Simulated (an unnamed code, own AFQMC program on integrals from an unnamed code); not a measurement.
# PN (singlet): AFQMC on the coupled-cluster ladder at distance N1–P2 = 4.061 Å, 6-31G, part 2 of 3

unnamed code, Gaussian basis, and an in-house AFQMC program on its integrals; all values are calculated; 6-31G, frozen cores.

**11. CCSDT(Q) on RHF**

Contents of in.yaml:

```yaml
crystal:
  periodic: [false, false, false]
  atoms:
    - {symbol: N, position_ang: [0.000000, 0.000000, 0.000000]}
    - {symbol: P, position_ang: [0.000000, 0.000000, 4.061000]}
basis:
  gaussian: {orbitals: 6-31G}
magnetization: {spin_polarized: false}
correlation: {method: ccsdt_q, electrons: outside_noble_gas}
```

On the command line:

```sh
$ dft run in.yaml --threads 1 --pin off --events-out ev --progress --plain --max-ram 16896MiB --backend cuda --devices 0, --max-vram 18GiB
```

What it wrote:

```text
Functional definition: HF
  name "HF"
  cite "Fock, Z. Phys. 61, 126 (1930) doi:10.1007/BF01340294"
  parent pbe
  exchange = exact_x
  correlation = 0
432 factors; integrals over basis functions are off by at most 3.7e-8 eV
mean field evaluation 1: about -10672.4577 eV, gradient 9.1e1 eV
mean field evaluation 2: about -10672.4577 eV, gradient 9.1e1 eV
mean field evaluation 4: about -10629.4573 eV, gradient 1.5e2 eV
mean field evaluation 8: about -10734.3033 eV, gradient 1.3e1 eV
mean field evaluation 16: about -10738.6553 eV, gradient 1.2e-4 eV
mean field evaluation 32: about -10739.4417 eV, gradient 5.9e-2 eV
mean field evaluation 64: about -10664.4219 eV, gradient 1.0e2 eV
mean field evaluation 96: about -10739.4239 eV, gradient 1.6e-6 eV
mean field evaluation 128: about -10738.0208 eV, gradient 3.6e0 eV
mean field evaluation 160: about -10738.0637 eV, gradient 2.4e0 eV
mean field evaluation 192: about -10739.4304 eV, gradient 1.1e-1 eV
mean field evaluation 224: about -10739.4241 eV, gradient 3.9e-1 eV
mean field evaluation 256: about -10737.5249 eV, gradient 9.3e0 eV
mean field evaluation 288: about -10738.4020 eV, gradient 8.0e-1 eV
mean field evaluation 320: about -10738.7100 eV, gradient 3.0e-1 eV
mean field evaluation 352: about -10739.4239 eV, gradient 1.2e-1 eV
mean field evaluation 384: about -10739.4239 eV, gradient 8.2e-4 eV
mean field evaluation 416: about -10734.0617 eV, gradient 1.1e0 eV
mean field evaluation 448: about -10736.0259 eV, gradient 9.5e-1 eV
mean field evaluation 480: about -10736.6660 eV, gradient 2.9e0 eV
mean field evaluation 512: about -10736.0998 eV, gradient 1.2e0 eV
mean field evaluation 544: about -10734.2373 eV, gradient 1.6e-1 eV
mean field evaluation 576: about -10734.3913 eV, gradient 3.1e0 eV
mean field evaluation 608: about -10733.7112 eV, gradient 1.1e-1 eV
mean field evaluation 640: about -10733.6209 eV, gradient 1.4e-3 eV
mean field evaluation 672: about -10715.3745 eV, gradient 1.9e-3 eV
mean field evaluation 704: about -10713.7457 eV, gradient 2.7e-3 eV
mean field evaluation 736: about -10736.4568 eV, gradient 1.5e0 eV
mean field evaluation 768: about -10738.5796 eV, gradient 6.8e-4 eV
mean field evaluation 800: about -10738.4533 eV, gradient 5.0e0 eV
mean field evaluation 832: about -10737.1732 eV, gradient 5.3e0 eV
mean field evaluation 864: about -10733.6585 eV, gradient 3.6e0 eV
mean field evaluation 896: about -10738.2287 eV, gradient 1.7e1 eV
mean field evaluation 928: about -10739.4447 eV, gradient 3.2e-1 eV
mean field evaluation 960: about -10734.0651 eV, gradient 3.2e-3 eV
mean field evaluation 992: about -10735.9596 eV, gradient 3.9e0 eV
mean field evaluation 1024: about -10735.3166 eV, gradient 3.3e1 eV
mean field evaluation 1056: about -10738.0336 eV, gradient 8.1e-1 eV
mean field evaluation 1088: about -10736.0211 eV, gradient 6.6e-2 eV
mean field evaluation 1120: about -10734.0651 eV, gradient 3.9e-3 eV
mean field evaluation 1152: about -10736.0987 eV, gradient 3.5e-4 eV
mean field evaluation 1184: about -10739.4239 eV, gradient 6.7e-4 eV
mean field evaluation 1216: about -10737.5847 eV, gradient 9.8e0 eV
mean field evaluation 1248: about -10733.7074 eV, gradient 2.2e-1 eV
mean field evaluation 1280: about -10736.0210 eV, gradient 1.3e-2 eV
mean field evaluation 1312: about -10738.5580 eV, gradient 3.7e-3 eV
mean field evaluation 1344: about -10738.5796 eV, gradient 1.4e-4 eV
mean field evaluation 1376: about -10736.0987 eV, gradient 1.4e-3 eV
mean field evaluation 1408: about -10733.7083 eV, gradient 1.1e-3 eV
mean field evaluation 1440: about -10736.4420 eV, gradient 2.4e-1 eV
mean field evaluation 1472: about -10736.0970 eV, gradient 9.1e-2 eV
mean field -10739.44179361 eV, -394.6672064599 hartree, gradient 3.5e-6 eV, S^2 0.000000; 33 other end points of the search recorded, 0 dependent functions left out; unrestricted orbitals would lower it
[... 7 lines left out ...]
determinant -10739.44179361 eV, -394.6672064599 hartree, with singles and doubles -10745.39705698 eV, -394.8860583524 hartree
determinant -10739.42390242 eV, -394.6665489709 hartree, with singles and doubles -10745.37786127 eV, -394.8853529229 hartree
determinant -10738.77844020 eV, -394.6428286717 hartree, with singles and doubles -10745.10052482 eV, -394.8751609964 hartree
determinant -10738.65525794 eV, -394.6383018072 hartree, with singles and doubles -10745.13618790 eV, -394.8764715906 hartree
determinant -10738.63163468 eV, -394.6374336685 hartree, with singles and doubles -10745.01372854 eV, -394.8719712919 hartree
determinant -10738.57957981 eV, -394.6355206874 hartree, with singles and doubles -10745.00395232 eV, -394.8716120225 hartree
determinant -10738.55798762 eV, -394.6347271889 hartree, with singles and doubles -10744.98498506 eV, -394.8709149885 hartree
determinant -10738.43132983 eV, -394.6300726009 hartree, with singles and doubles -10745.03351295 eV, -394.8726983557 hartree
determinant -10738.40424477 eV, -394.6290772434 hartree, with singles and doubles -10744.90482052 eV, -394.8679689960 hartree
determinant -10738.36438855 eV, -394.6276125543 hartree, with singles and doubles -10744.90255632 eV, -394.8678857882 hartree
determinant -10738.05336661 eV, -394.6161827089 hartree, with singles and doubles -10744.71289060 eV, -394.8609157017 hartree
determinant -10738.03524705 eV, -394.6155168275 hartree, with singles and doubles -10744.69423354 eV, -394.8602300672 hartree
determinant -10736.45644732 eV, -394.5574970074 hartree, with no singles and doubles
determinant -10736.44074227 eV, -394.5569198576 hartree, with no singles and doubles
determinant -10736.09866277 eV, -394.5443486677 hartree, with no singles and doubles
determinant -10736.02104638 eV, -394.5414963181 hartree, with no singles and doubles
determinant -10732.23367418 eV, -394.4023129570 hartree, with singles and doubles -10744.55789221 eV, -394.8552196159 hartree
determinant -10739.44179361 eV, -394.6672064599 hartree, with singles and doubles -10746.59856094 eV, -394.9302128083 hartree
determinant -10739.42390242 eV, -394.6665489709 hartree, with singles and doubles -10746.59839196 eV, -394.9302065985 hartree
determinant -10738.77844020 eV, -394.6428286717 hartree, with singles and doubles -10746.57875763 eV, -394.9294850500 hartree
determinant -10738.65525794 eV, -394.6383018072 hartree, with singles and doubles -10746.57985603 eV, -394.9295254156 hartree
determinant -10738.63163468 eV, -394.6374336685 hartree, with singles and doubles -10746.58008476 eV, -394.9295338214 hartree
determinant -10738.57957981 eV, -394.6355206874 hartree, with singles and doubles -10746.57642906 eV, -394.9293994768 hartree
determinant -10738.55798762 eV, -394.6347271889 hartree, with singles and doubles -10746.58711710 eV, -394.9297922549 hartree
determinant -10738.43132983 eV, -394.6300726009 hartree, with singles and doubles -10746.58156333 eV, -394.9295881577 hartree
determinant -10738.40424477 eV, -394.6290772434 hartree, with singles and doubles -10746.58878175 eV, -394.9298534299 hartree
determinant -10738.36438855 eV, -394.6276125543 hartree, with singles and doubles -10746.57609684 eV, -394.9293872678 hartree
determinant -10732.23367418 eV, -394.4023129570 hartree, with singles and doubles -10755.41812766 eV, -395.2543259072 hartree
unrestricted determinant -10750.51367320 eV, -395.0740905303 hartree, S^2 3.0024
6 core orbitals not correlated: weight in the atoms' cores, before any rotation towards them, 1.000 or more for the frozen orbitals, at most 0.000 for the correlated occupied ones
[... 1 line left out ...]
second order -5.52313004 eV of doubles, -0.00000000 eV of singles
[... 299 lines left out ...]
the amplitudes didn't converge, or were refused; trying again from the screening CCSD amplitudes
[... 299 lines left out ...]
Error: not converged in 300 cycles: update norm 4.467e-4, energy change -1.911e-3 eV, smallest ratio of the change in the update to the step in singles and doubles: 1.2e-5
```

Wall time 67 s (1 × NVIDIA H100 80GB HBM3 with 1 thread of AMD EPYC 7R13 (Zen 3), shared host); peak host memory 1.5 GiB.

The run did not converge; it gives no energy for the table.

**12. CCSDTQ on RHF**

in.yaml: that of step 11 with these lines changed.

```diff
@@ -8,2 +8,2 @@
 magnetization: {spin_polarized: false}
-correlation: {method: ccsdt_q, electrons: outside_noble_gas}
+correlation: {method: ccsdtq, electrons: outside_noble_gas}
```

Same command.

What it wrote:

```text
Functional definition: HF
  name "HF"
  cite "Fock, Z. Phys. 61, 126 (1930) doi:10.1007/BF01340294"
  parent pbe
  exchange = exact_x
  correlation = 0
432 factors; integrals over basis functions are off by at most 3.7e-8 eV
mean field evaluation 1: about -10672.4577 eV, gradient 9.1e1 eV
mean field evaluation 2: about -10672.4577 eV, gradient 9.1e1 eV
mean field evaluation 4: about -10629.4573 eV, gradient 1.5e2 eV
mean field evaluation 8: about -10734.3033 eV, gradient 1.3e1 eV
mean field evaluation 16: about -10738.6553 eV, gradient 1.2e-4 eV
mean field evaluation 32: about -10739.4417 eV, gradient 5.9e-2 eV
mean field evaluation 64: about -10664.4219 eV, gradient 1.0e2 eV
mean field evaluation 96: about -10739.4239 eV, gradient 1.6e-6 eV
mean field evaluation 128: about -10738.0208 eV, gradient 3.6e0 eV
mean field evaluation 160: about -10738.0637 eV, gradient 2.4e0 eV
mean field evaluation 192: about -10739.4304 eV, gradient 1.1e-1 eV
mean field evaluation 224: about -10739.4241 eV, gradient 3.9e-1 eV
mean field evaluation 256: about -10737.5249 eV, gradient 9.3e0 eV
mean field evaluation 288: about -10738.4020 eV, gradient 8.0e-1 eV
mean field evaluation 320: about -10738.7100 eV, gradient 3.0e-1 eV
mean field evaluation 352: about -10739.4239 eV, gradient 1.2e-1 eV
mean field evaluation 384: about -10739.4239 eV, gradient 8.2e-4 eV
mean field evaluation 416: about -10734.0617 eV, gradient 1.1e0 eV
mean field evaluation 448: about -10736.0259 eV, gradient 9.5e-1 eV
mean field evaluation 480: about -10736.6660 eV, gradient 2.9e0 eV
mean field evaluation 512: about -10736.0998 eV, gradient 1.2e0 eV
mean field evaluation 544: about -10734.2373 eV, gradient 1.6e-1 eV
mean field evaluation 576: about -10734.3913 eV, gradient 3.1e0 eV
mean field evaluation 608: about -10733.7112 eV, gradient 1.1e-1 eV
mean field evaluation 640: about -10733.6209 eV, gradient 1.4e-3 eV
mean field evaluation 672: about -10715.3745 eV, gradient 1.9e-3 eV
mean field evaluation 704: about -10713.7457 eV, gradient 2.7e-3 eV
mean field evaluation 736: about -10736.4568 eV, gradient 1.5e0 eV
mean field evaluation 768: about -10738.5796 eV, gradient 6.8e-4 eV
mean field evaluation 800: about -10738.4533 eV, gradient 5.0e0 eV
mean field evaluation 832: about -10737.1732 eV, gradient 5.3e0 eV
mean field evaluation 864: about -10733.6585 eV, gradient 3.6e0 eV
mean field evaluation 896: about -10738.2287 eV, gradient 1.7e1 eV
mean field evaluation 928: about -10739.4447 eV, gradient 3.2e-1 eV
mean field evaluation 960: about -10734.0651 eV, gradient 3.2e-3 eV
mean field evaluation 992: about -10735.9596 eV, gradient 3.9e0 eV
mean field evaluation 1024: about -10735.3166 eV, gradient 3.3e1 eV
mean field evaluation 1056: about -10738.0336 eV, gradient 8.1e-1 eV
mean field evaluation 1088: about -10736.0211 eV, gradient 6.6e-2 eV
mean field evaluation 1120: about -10734.0651 eV, gradient 3.9e-3 eV
mean field evaluation 1152: about -10736.0987 eV, gradient 3.5e-4 eV
mean field evaluation 1184: about -10739.4239 eV, gradient 6.7e-4 eV
mean field evaluation 1216: about -10737.5847 eV, gradient 9.8e0 eV
mean field evaluation 1248: about -10733.7074 eV, gradient 2.2e-1 eV
mean field evaluation 1280: about -10736.0210 eV, gradient 1.3e-2 eV
mean field evaluation 1312: about -10738.5580 eV, gradient 3.7e-3 eV
mean field evaluation 1344: about -10738.5796 eV, gradient 1.4e-4 eV
mean field evaluation 1376: about -10736.0987 eV, gradient 1.4e-3 eV
mean field evaluation 1408: about -10733.7083 eV, gradient 1.1e-3 eV
mean field evaluation 1440: about -10736.4420 eV, gradient 2.4e-1 eV
mean field evaluation 1472: about -10736.0970 eV, gradient 9.1e-2 eV
mean field -10739.44179361 eV, -394.6672064599 hartree, gradient 3.5e-6 eV, S^2 0.000000; 33 other end points of the search recorded, 0 dependent functions left out; unrestricted orbitals would lower it
[... 7 lines left out ...]
determinant -10739.44179361 eV, -394.6672064599 hartree, with singles and doubles -10745.39705698 eV, -394.8860583524 hartree
determinant -10739.42390242 eV, -394.6665489709 hartree, with singles and doubles -10745.37786127 eV, -394.8853529229 hartree
determinant -10738.77844020 eV, -394.6428286717 hartree, with singles and doubles -10745.10052482 eV, -394.8751609964 hartree
determinant -10738.65525794 eV, -394.6383018072 hartree, with singles and doubles -10745.13618790 eV, -394.8764715906 hartree
determinant -10738.63163468 eV, -394.6374336685 hartree, with singles and doubles -10745.01372854 eV, -394.8719712919 hartree
determinant -10738.57957981 eV, -394.6355206874 hartree, with singles and doubles -10745.00395232 eV, -394.8716120225 hartree
determinant -10738.55798762 eV, -394.6347271889 hartree, with singles and doubles -10744.98498506 eV, -394.8709149885 hartree
determinant -10738.43132983 eV, -394.6300726009 hartree, with singles and doubles -10745.03351295 eV, -394.8726983557 hartree
determinant -10738.40424477 eV, -394.6290772434 hartree, with singles and doubles -10744.90482052 eV, -394.8679689960 hartree
determinant -10738.36438855 eV, -394.6276125543 hartree, with singles and doubles -10744.90255632 eV, -394.8678857882 hartree
determinant -10738.05336661 eV, -394.6161827089 hartree, with singles and doubles -10744.71289060 eV, -394.8609157017 hartree
determinant -10738.03524705 eV, -394.6155168275 hartree, with singles and doubles -10744.69423354 eV, -394.8602300672 hartree
determinant -10736.45644732 eV, -394.5574970074 hartree, with no singles and doubles
determinant -10736.44074227 eV, -394.5569198576 hartree, with no singles and doubles
determinant -10736.09866277 eV, -394.5443486677 hartree, with no singles and doubles
determinant -10736.02104638 eV, -394.5414963181 hartree, with no singles and doubles
determinant -10732.23367418 eV, -394.4023129570 hartree, with singles and doubles -10744.55789221 eV, -394.8552196159 hartree
determinant -10739.44179361 eV, -394.6672064599 hartree, with singles and doubles -10746.59856094 eV, -394.9302128083 hartree
determinant -10739.42390242 eV, -394.6665489709 hartree, with singles and doubles -10746.59839196 eV, -394.9302065985 hartree
determinant -10738.77844020 eV, -394.6428286717 hartree, with singles and doubles -10746.57875763 eV, -394.9294850500 hartree
determinant -10738.65525794 eV, -394.6383018072 hartree, with singles and doubles -10746.57985603 eV, -394.9295254156 hartree
determinant -10738.63163468 eV, -394.6374336685 hartree, with singles and doubles -10746.58008476 eV, -394.9295338214 hartree
determinant -10738.57957981 eV, -394.6355206874 hartree, with singles and doubles -10746.57642906 eV, -394.9293994768 hartree
determinant -10738.55798762 eV, -394.6347271889 hartree, with singles and doubles -10746.58711710 eV, -394.9297922549 hartree
determinant -10738.43132983 eV, -394.6300726009 hartree, with singles and doubles -10746.58156333 eV, -394.9295881577 hartree
determinant -10738.40424477 eV, -394.6290772434 hartree, with singles and doubles -10746.58878175 eV, -394.9298534299 hartree
determinant -10738.36438855 eV, -394.6276125543 hartree, with singles and doubles -10746.57609684 eV, -394.9293872678 hartree
determinant -10732.23367418 eV, -394.4023129570 hartree, with singles and doubles -10755.41812766 eV, -395.2543259072 hartree
unrestricted determinant -10750.51367320 eV, -395.0740905303 hartree, S^2 3.0024
6 core orbitals not correlated: weight in the atoms' cores, before any rotation towards them, 1.000 or more for the frozen orbitals, at most 0.000 for the correlated occupied ones
[... 1 line left out ...]
second order -5.52313004 eV of doubles, -0.00000000 eV of singles
[... 299 lines left out ...]
the amplitudes didn't converge, or were refused; trying again from the screening CCSD amplitudes
[... 299 lines left out ...]
Error: not converged in 300 cycles: update norm 5.644e-4, energy change 5.618e-4 eV, smallest ratio of the change in the update to the step in singles and doubles: 4.7e-4
```

Wall time 1.9 min (1 × NVIDIA H100 80GB HBM3 with 1 thread of AMD EPYC 7R13 (Zen 3), shared host); peak host memory 1.5 GiB.

The run did not converge; it gives no energy for the table.

**13. UHF**

Contents of in.yaml:

```yaml
crystal:
  periodic: [false, false, false]
  atoms:
    - {symbol: N, position_ang: [0.000000, 0.000000, 0.000000]}
    - {symbol: P, position_ang: [0.000000, 0.000000, 4.061000]}
basis:
  gaussian: {orbitals: 6-31G}
magnetization: {spin_polarized: true, initial_magnetization: 0}
hamiltonian: {xc: hf}
output: {orbitals: {seedname: orbitals}}
```

Same command.

What it wrote, cut to the lines that bear on the results:

```text
Functional definition: HF
  name "HF"
  cite "Fock, Z. Phys. 61, 126 (1930) doi:10.1007/BF01340294"
  parent pbe
[...]
272 factors; integrals over basis functions are off by at most 3.3e-4 eV
[...]
mean field -10750.51365764 eV, -395.0740899585 hartree, gradient 4.1e-6 eV, S^2 3.002418; 4 other end points of the search recorded, 0 dependent functions left out
reference -10750.51365764 eV, -395.0740899585 hartree; 11, 11 occupied and 11, 11 virtual orbitals, 272 factors
Total energy: -10750.51365764 eV, -395.0740899585 hartree
```

Wall time 5.5 s (1 × NVIDIA H100 80GB HBM3 with 1 thread of AMD EPYC 7R13 (Zen 3), shared host); peak host memory 1.5 GiB.

From the report: ⟨S²⟩ of the determinant 3.002 (pure singlet: 0.00). The determinant is far from a pure spin state, so its energy mixes those of several spin states (harmless only where they are near-degenerate, as at dissociation).

**14. CCSD(T) on UHF**

in.yaml: that of step 13 with these lines changed.

```diff
@@ -8,3 +8,2 @@
 magnetization: {spin_polarized: true, initial_magnetization: 0}
-hamiltonian: {xc: hf}
-output: {orbitals: {seedname: orbitals}}
+correlation: {method: ccsd_t, electrons: outside_noble_gas, hamiltonian_folder: ham}
```

Same command.

What it wrote, cut to the lines that bear on the results:

```text
Functional definition: HF
  name "HF"
  cite "Fock, Z. Phys. 61, 126 (1930) doi:10.1007/BF01340294"
  parent pbe
[...]
272 factors; integrals over basis functions are off by at most 3.3e-4 eV
[...]
mean field -10750.51365764 eV, -395.0740899585 hartree, gradient 4.1e-6 eV, S^2 3.002418; 11 other end points of the search recorded, 0 dependent functions left out
[...]
reference -10750.51365764 eV, -395.0740899585 hartree; 5, 5 occupied and 11, 11 virtual orbitals, 272 factors
second order -1.04380272 eV of doubles, -0.00000000 eV of singles
cycle   1  -1.35805211 eV  change    3.8e-5 eV  update   1.8e-4
[...]
cycle  14  -1.35806961 eV  change   -5.8e-6 eV  update   9.8e-6
perturbative correction -0.00742037 eV, -0.0002726937 hartree
Total energy: -10751.87914763 eV, -395.1242707900 hartree
```

Run time: 16 s. Hardware: 1 × NVIDIA H100 80GB HBM3 with 1 thread of AMD EPYC 7R13 (Zen 3), shared host; peak host memory 1.5 GiB.

From the report: ⟨S²⟩ of the determinant 3.002 (pure singlet: 0.00); correlation -1.3655 eV; T1 0.005; largest double amplitude 0.04. The determinant is far from a pure spin state, so its energy mixes those of several spin states (harmless only where they are near-degenerate, as at dissociation).

This run also writes the integrals to the folder ham.

**15. Full CI**

Contents of in.yaml:

```yaml
hamiltonian:
  integrals:
    folder: ../ham
correlation: {method: fci}
```

Same command.

What it wrote:

```text
Functional definition: HF
  name "HF"
  cite "Fock, Z. Phys. 61, 126 (1930) doi:10.1007/BF01340294"
  parent pbe
  exchange = exact_x
  correlation = 0
reference -10750.51365764 eV, -395.0740899585 hartree; 5, 5 occupied and 11, 11 virtual orbitals, 272 factors
state -10751.88336267 eV, -395.1244256897 hartree
Total energy: -10751.88336267 eV, -395.1244256897 hartree
```

Wall time 22 s (1 × NVIDIA H100 80GB HBM3 with 1 thread of AMD EPYC 7R13 (Zen 3), shared host); peak host memory 1.5 GiB.

From the report: 4,777,056 determinants.

**16. Full CI (triplet)**

Contents of in.yaml:

```yaml
crystal:
  periodic: [false, false, false]
  atoms:
    - {symbol: N, position_ang: [0.000000, 0.000000, 0.000000]}
    - {symbol: P, position_ang: [0.000000, 0.000000, 4.061000]}
basis:
  gaussian: {orbitals: 6-31G}
magnetization: {spin_polarized: false, initial_magnetization: 2}
correlation: {method: fci, electrons: outside_noble_gas}
```

Launched as before.

What it wrote, cut to the lines that bear on the results:

```text
Functional definition: HF
  name "HF"
  cite "Fock, Z. Phys. 61, 126 (1930) doi:10.1007/BF01340294"
  parent pbe
[...]
432 factors; integrals over basis functions are off by at most 3.7e-8 eV
[...]
mean field -10744.13836991 eV, -394.8398024556 hartree, gradient 2.0e-10 eV, S^2 2.000000; 32 other end points of the search recorded, 0 dependent functions left out
[...]
reference -10744.13836991 eV, -394.8398024556 hartree; 6, 4 occupied and 10, 12 virtual orbitals, 432 factors
state -10751.87877600 eV, -395.1242571328 hartree
6 core orbitals not correlated: weight in the atoms' cores, before any rotation towards them, 1.000 or more for the frozen orbitals, at most 0.000 for the correlated occupied ones
state -10751.87876962 eV, -395.1242568985 hartree
Total energy: -10751.87877600 eV, -395.1242571328 hartree
```

It took 49 s on 1 × NVIDIA H100 80GB HBM3 with 1 thread of AMD EPYC 7R13 (Zen 3), shared host; peak host memory 1.5 GiB.

From the report: 4,777,056 determinants, symmetry A1.

[end of part 2 of 3]
